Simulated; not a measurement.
MgCO3 in space group R-3c (No. 167; Mg on 6b, C on 6a, O on 18e), PBE in a plane-wave PAW code, all energies at zero smearing, with the estimated change up to a 700 eV cutoff added, with one set of potentials and settings (totals compare only within such a set). Cell of 10 atoms (2 Mg, 2 C, 6 O): -7759.667 eV.

```tsv
element	reference phase	E (eV/atom)
Mg	P6_3/mmc, 2 atoms in the cell	-1923.8026
C	P6_3/mmc, 4 atoms in the cell	-250.9479
O	C2/m, 4 atoms in the cell, spin-polarised	-565.0000
```

Formation energy per atom, worked out: (-7759.667 − 2×(-1923.8026) − 2×(-250.9479) − 6×(-565.0000))/10 = -2.017 eV/atom (-195 kJ per mol of atoms), at 0 K, without zero-point energy or fitted corrections.

Measured, for comparison: ΔH_f (eV/atom) -2.30 [room temperature; 298 K; as given in Tim J B Holland, Eleanor C R Green, Roger Powell, Journal of Petrology (2018), doi:10.1093/petrology/egy048] against -2.02. The calculation is for a static lattice.

The first step of the workflow began from a Materials Project structure, measured or hypothetical; the Crystallography Open Database files this formula in space group No. 167, but the cells were not matched. Its standing as an ambient phase is unchecked. Symmetry was held in the PBE relaxation; its stability against distortions is not shown here. The references are the lowest solids computed at this level, not always the standard phases (solids in place of the gases).

Potentials: the later of the program's two PAW sets.
